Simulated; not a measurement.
# The cluster WO₂− (doublet): a spread of methods and bases

Aim: run the cluster WO₂− (doublet) under a spread of inputs, and see what each costs and gives.

Computed with an electronic-structure code, Gaussian basis. Level: the settings change from run to run.

1 further run of the same task is left out (for a known fault of the program). Runs told in other sessions of the task aren't counted.

**1. The relaxed structure**

The structure was relaxed beforehand with PBE0-D4 in a triple-zeta def2 set. W takes a core potential in def2 sets; no spin-orbit term is included.

3 atoms, charge -1, spin multiplicity 2.

Atoms are counted from 1 here; the program's logs count them from 0.

Bond lengths: W1–O2 1.729 Å, W1–O3 1.729 Å. Angles: O2–W1–O3 117.2°.

**2. BLYP/def2-mTZVP**

Options: a point charge of 2.00 e beside it.

Contents of in.yaml:

```yaml
crystal:
  periodic: [false, false, false]
  atoms:
    - {symbol: W, position_ang: [-0.353300, 0.485390, -0.018811]}
    - {symbol: O, position_ang: [-1.016813, -1.108704, 0.078396]}
    - {symbol: O, position_ang: [1.370113, 0.623324, -0.059585]}
basis:
  gaussian: {orbitals: def2-mTZVP, point_charges: [{charge: 2.00, position_ang: [4.907, -0.094, -0.291]}]}
total_charge: -1
magnetization: {spin_polarized: true, initial_magnetization: 1}
hamiltonian: {xc: {name: BLYP}}
scf: {omitted_lower_state_checks: [starts]}
```

Started as:

```bash
> dft run in.yaml --threads 4 --pin off --events-out ev --progress --plain --max-ram 3916MiB
```

Output:

```text
Functional definition: BLYP
  name "BLYP"
  cite "Becke, Phys. Rev. A 38, 3098 (1988) doi:10.1103/PhysRevA.38.3098"
  cite "Lee, Yang & Parr, Phys. Rev. B 37, 785 (1988) doi:10.1103/PhysRevB.37.785"
  parameter beta = 0.0042
  parameter a = 0.04918
  parameter b = 0.132
  parameter c = 0.2533
  parameter d = 0.349
  exchange = b88_x(beta = beta)
  correlation = lyp_c(a = a, b = b, c = c, d = d)
these checks for a lower state are left out or cut short: starts
646 factors; their error is unknown
mean field evaluation 1: about -5923.3654 eV, gradient 3.8e1 eV
mean field evaluation 2: about -5716.8557 eV, gradient 2.0e2 eV
mean field evaluation 4: about -5927.4016 eV, gradient 2.4e1 eV
mean field evaluation 8: about -5929.5541 eV, gradient 1.9e-1 eV
mean field evaluation 16: about -5929.5459 eV, gradient 2.9e-3 eV
mean field evaluation 32: about -5929.5459 eV, gradient 4.9e-6 eV
mean field -5929.54594956 eV, -217.9067944557 hartree, gradient 4.9e-6 eV, S^2 0.783304; 0 other end points of the search recorded, 0 dependent functions left out
reference -5929.54621675 eV, -217.9068042748 hartree; 16, 15 occupied and 68, 69 virtual orbitals, 646 factors
Total energy: -5929.54621675 eV, -217.9068042748 hartree
Checks for a lower state left out: starts
```

Wall time 1.2 s (4 threads of Arm Neoverse V1, shared host).

⟨S²⟩ 0.783.

**3. CAM-B3LYP/def2-SVP**

This run has high accuracy.

Contents of in.yaml:

```yaml
crystal:
  periodic: [false, false, false]
  atoms:
    - {symbol: W, position_ang: [-0.353300, 0.485390, -0.018811]}
    - {symbol: O, position_ang: [-1.016813, -1.108704, 0.078396]}
    - {symbol: O, position_ang: [1.370113, 0.623324, -0.059585]}
basis:
  gaussian: {orbitals: def2-SVP}
total_charge: -1
magnetization: {spin_polarized: true, initial_magnetization: 1}
hamiltonian: {xc: {name: CAM-B3LYP}}
accuracy: high
output: {forces: true}
```

The command is unchanged.

Output:

```text
Functional definition: CAM-B3LYP
  name "CAM-B3LYP"
  cite "Yanai, Tew & Handy, Chem. Phys. Lett. 393, 51 (2004) doi:10.1016/j.cplett.2004.06.011"
  cite "Iikura, Tsuneda, Yanai & Hirao, J. Chem. Phys. 115, 3540 (2001) doi:10.1063/1.1383587"
  cite "Becke, Phys. Rev. A 38, 3098 (1988) doi:10.1103/PhysRevA.38.3098"
  cite "Lee, Yang & Parr, Phys. Rev. B 37, 785 (1988) doi:10.1103/PhysRevB.37.785"
  cite "Vosko, Wilk & Nusair, Can. J. Phys. 58, 1200 (1980) doi:10.1139/p80-159"
  parameter alpha = 0.19
  parameter beta = 0.46
  parameter omega = 0.33/bohr
  parameter ac = 0.81
  # Exact exchange under (alpha + beta erf(omega r))/r, Becke's under what is left of 1/r.
  exchange = (1 - alpha - beta)*b88_x + beta*b88_x_sr(omega) + alpha*exact_x + beta*exact_x_lr(omega)
  correlation = (1 - ac)*vwn5_c + ac*lyp_c
1228 factors; integrals over basis functions are off by at most 3.0e-9 eV
312 factors; integrals over basis functions are off by at most 1.4e-9 eV
mean field evaluation 1: about -5910.8955 eV, gradient 3.1e1 eV
mean field evaluation 2: about -5879.0083 eV, gradient 1.0e2 eV
mean field evaluation 4: about -5915.2308 eV, gradient 2.1e0 eV
mean field evaluation 8: about -5915.3635 eV, gradient 3.2e-1 eV
mean field evaluation 16: about -5915.3660 eV, gradient 3.0e-2 eV
mean field evaluation 32: about -5915.3678 eV, gradient 1.3e-4 eV
mean field evaluation 64: about -5915.3602 eV, gradient 1.0e-1 eV
mean field -5915.36779332 eV, -217.3857568241 hartree, gradient 4.4e-8 eV, S^2 0.794607; 4 other end points of the search recorded, 0 dependent functions left out
the calculation of the forces begins
reference -5915.36780666 eV, -217.3857573144 hartree; 16, 15 occupied and 44, 45 virtual orbitals, 1228 factors
Total energy: -5915.36780666 eV, -217.3857573144 hartree
Atom 0 at    -0.353300     0.485390    -0.018811 Å, force     0.004682    -0.006432     0.000249 eV/Å
Atom 1 at    -1.016813    -1.108704     0.078396 Å, force     0.029096     0.026028    -0.001942 eV/Å
Atom 2 at     1.370113     0.623324    -0.059585 Å, force    -0.033778    -0.019596     0.001693 eV/Å
Dipole moment:    -0.161631     0.222059    -0.008606 e Å
```

Run time: 7 s. Hardware: 4 threads of Arm Neoverse V1, shared host.

Largest force 0.039 eV/Å, ⟨S²⟩ 0.795.

**4. wB97X/def2-mTZVP**

Set apart from the defaults: multiplicity 4, atoms shaken by 0.08 Å.

Contents of in.yaml:

```yaml
crystal:
  periodic: [false, false, false]
  atoms:
    - {symbol: W, position_ang: [-0.413448, 0.381382, -0.035565]}
    - {symbol: O, position_ang: [-1.132920, -1.121686, 0.007845]}
    - {symbol: O, position_ang: [1.258734, 0.610707, -0.054195]}
basis:
  gaussian: {orbitals: def2-mTZVP}
total_charge: -1
magnetization: {spin_polarized: true, initial_magnetization: 3}
hamiltonian: {xc: {name: wB97X}}
scf: {omitted_lower_state_checks: [starts]}
```

Launched as before.

Output:

```text
Functional definition: wB97X
  name "wB97X"
  cite "Chai & Head-Gordon, J. Chem. Phys. 128, 084106 (2008) doi:10.1063/1.2834918"
  cite "Becke, J. Chem. Phys. 107, 8554 (1997) doi:10.1063/1.475007"
  parameter omega = 0.3/bohr
  parameter cx = 0.157706
  parameter cx1 = 0.726479
  parameter cx2 = 1.04760
  parameter cx3 = -5.70635
  parameter cx4 = 13.2794
  parameter css1 = -4.33879
  parameter css2 = 18.2308
  parameter css3 = -31.7430
  parameter css4 = 17.2901
  parameter cos1 = 2.37031
  parameter cos2 = -11.3995
  parameter cos3 = 6.58405
  parameter cos4 = -3.78132
  # The coefficients of nought are those of the uniform gas.
  exchange = spin_sum(e_x_unif_sr(omega)*poly(b97_u_x, 1 - cx, cx1, cx2, cx3, cx4)) + cx*exact_x_sr(omega)
      + exact_x_lr(omega)
  correlation = spin_sum(e_c_pw_same_spin*poly(b97_u_same, 1, css1, css2, css3, css4))
      + integral(e_c_pw_opposite_spin*poly(b97_u_opposite, 1, cos1, cos2, cos3, cos4))
these checks for a lower state are left out or cut short: starts
666 factors; their error is unknown
210 factors; integrals over basis functions are off by at most 1.1e-5 eV
mean field evaluation 1: about -5917.3350 eV, gradient 2.8e1 eV
mean field evaluation 2: about -5911.1582 eV, gradient 5.4e1 eV
mean field evaluation 4: about -5920.7809 eV, gradient 1.3e0 eV
mean field evaluation 8: about -5920.8280 eV, gradient 7.1e-2 eV
mean field evaluation 16: about -5920.8541 eV, gradient 4.4e-4 eV
mean field -5920.85406883 eV, -217.5873737306 hartree, gradient 7.1e-5 eV, S^2 3.755713; 0 other end points of the search recorded, 0 dependent functions left out
reference -5920.85406222 eV, -217.5873734876 hartree; 17, 14 occupied and 67, 70 virtual orbitals, 666 factors
Total energy: -5920.85406222 eV, -217.5873734876 hartree
Checks for a lower state left out: starts
```

Wall time 3.1 s (4 threads of Arm Neoverse V1, shared host).

⟨S²⟩ 3.756.

**5. SVWN5/def2-mTZVPP**

Set apart from the defaults: high accuracy.

Contents of in.yaml:

```yaml
crystal:
  periodic: [false, false, false]
  atoms:
    - {symbol: W, position_ang: [-0.353300, 0.485390, -0.018811]}
    - {symbol: O, position_ang: [-1.016813, -1.108704, 0.078396]}
    - {symbol: O, position_ang: [1.370113, 0.623324, -0.059585]}
basis:
  gaussian: {orbitals: def2-mTZVPP}
total_charge: -1
magnetization: {spin_polarized: true, initial_magnetization: 1}
hamiltonian: {xc: {name: SVWN5}}
accuracy: high
output: {forces: true}
```

The command is unchanged.

Output:

```text
Functional definition: SVWN5
  name "SVWN5"
  cite "Dirac, Proc. Camb. Phil. Soc. 26, 376 (1930) doi:10.1017/S0305004100016108"
  cite "Slater, Phys. Rev. 81, 385 (1951) doi:10.1103/PhysRev.81.385"
  cite "Vosko, Wilk & Nusair, Can. J. Phys. 58, 1200 (1980) doi:10.1139/p80-159"
  exchange = slater_x
  correlation = vwn5_c
1602 factors; integrals over basis functions are off by at most 3.1e-9 eV
mean field evaluation 1: about -5888.8190 eV, gradient 2.7e1 eV
mean field evaluation 2: about -5794.7770 eV, gradient 1.6e2 eV
mean field evaluation 4: about -5891.1913 eV, gradient 7.7e0 eV
mean field evaluation 8: about -5891.6576 eV, gradient 1.2e-1 eV
mean field evaluation 16: about -5891.6578 eV, gradient 1.9e-4 eV
mean field evaluation 32: about -5889.5504 eV, gradient 4.2e0 eV
mean field evaluation 64: about -5891.6579 eV, gradient 5.8e-2 eV
mean field evaluation 96: about -5887.7476 eV, gradient 9.6e0 eV
mean field evaluation 128: about -5890.3724 eV, gradient 3.4e-1 eV
mean field -5891.65778365 eV, -216.5144300399 hartree, gradient 4.8e-8 eV, S^2 0.754491; 11 other end points of the search recorded, 0 dependent functions left out
the calculation of the forces begins
reference -5891.65778653 eV, -216.5144301458 hartree; 16, 15 occupied and 68, 69 virtual orbitals, 1602 factors
Total energy: -5891.65778653 eV, -216.5144301458 hartree
Atom 0 at    -0.353300     0.485390    -0.018811 Å, force    -0.507710     0.697527    -0.027032 eV/Å
Atom 1 at    -1.016813    -1.108704     0.078396 Å, force     0.017302    -0.520414     0.027191 eV/Å
Atom 2 at     1.370113     0.623324    -0.059585 Å, force     0.490408    -0.177113    -0.000158 eV/Å
Dipole moment:    -0.149159     0.204925    -0.007942 e Å
```

It took 6.5 s on 4 threads of Arm Neoverse V1, shared host.

Largest force 0.863 eV/Å, ⟨S²⟩ 0.754.

**6. The runs in one table**

| level | charge | multiplicity | geometry | functions | energy (eV) | time |
| --- | --- | --- | --- | --- | --- | --- |
| BLYP/def2-mTZVP | -1 | 2 | relaxed, point charge | 84 | -5929.546 | 1.2 s |
| CAM-B3LYP/def2-SVP | -1 | 2 | relaxed | 60 | -5915.368 | 7 s |
| wB97X/def2-mTZVP | -1 | 4 | shaken | 84 | -5920.854 | 3.1 s |
| SVWN5/def2-mTZVPP | -1 | 2 | relaxed | 84 | -5891.658 | 6.5 s |

**7. Outcome**

| quantity | value |
| --- | --- |
| runs | 4 |
| quickest | BLYP/def2-mTZVP, 1.2 s |
| slowest | CAM-B3LYP/def2-SVP, 7 s |
| spread of total energies, same state and geometry | 23.7 eV |

**Reading.** Run time spans a factor of 6, from BLYP/def2-mTZVP to CAM-B3LYP/def2-SVP. The jobs differ in tasks and options as well as level. Total energies at one charge and spin differ by 24 eV between levels, so only differences within one level mean anything. At the PBE0-D4/def2-TZVPD geometry and in the same state, the sound runs without point charges leave forces up to 0.86 eV/Å (SVWN5/def2-mTZVPP).
